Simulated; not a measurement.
In plane-wave PAW LDA, CuCl in the zinc blende structure (F-43m) relaxes to a = 5.207 Å. Cu has 4 nearest neighbours from 2.25 Å (tetrahedral); Cl has 4 nearest neighbours from 2.25 Å (tetrahedral). Against the elements it lies at -38 kJ/mol of atoms, with no fitted shifts.

The Kohn–Sham gap is 0.64 eV (direct). The valence maximum lies at Γ and the conduction minimum at Γ. The electron mass is 0.20 mₑ (isotropic).

An equation-of-state fit gives a bulk modulus of 74.4 GPa. The relaxed-ion elastic constants in GPa are C11 = 83.7, C12 = 69.7, C44 = 18.2. The elastic constants imply a Debye temperature near 212 K. Perturbation theory gives ε∞ = 5.61. Letting the ions move raises it to ε0 = 7.32. Born charges are Cu +1.00, Cl -1.00 e. The phonon dispersion is stable (no imaginary branch). Without the LO–TO term the highest mode at Γ lies at 190 cm⁻¹.

Measured, for comparison: gap (eV) 3.39 [0 K or low temperature; 2 K; as given in arXiv:1206.3780] against 0.64; a (Å) 5.409 [0 K or low temperature; extrapolated to low temperature; as given in arXiv:1206.3780] against 5.207; B₀ (GPa) 38.1 [temperature not stated; as given in Abhijith M. Gopakumar, M. K. Gupta, R. Mittal et al., Physical Chemistry Chemical Physics (2017), arXiv:1612.07068] against 74.4. The calculation is for a static lattice.

The LDA relaxation kept the symmetry of its start. No spin polarisation was allowed. The references are the lowest solids computed at this level, not always the standard phases (solids in place of the gases).

Potentials: the earlier of the program's two PAW sets. The files were generated under PBE; for other functionals the program regenerates the frozen cores, and for LDA and PBEsol the local potential too.
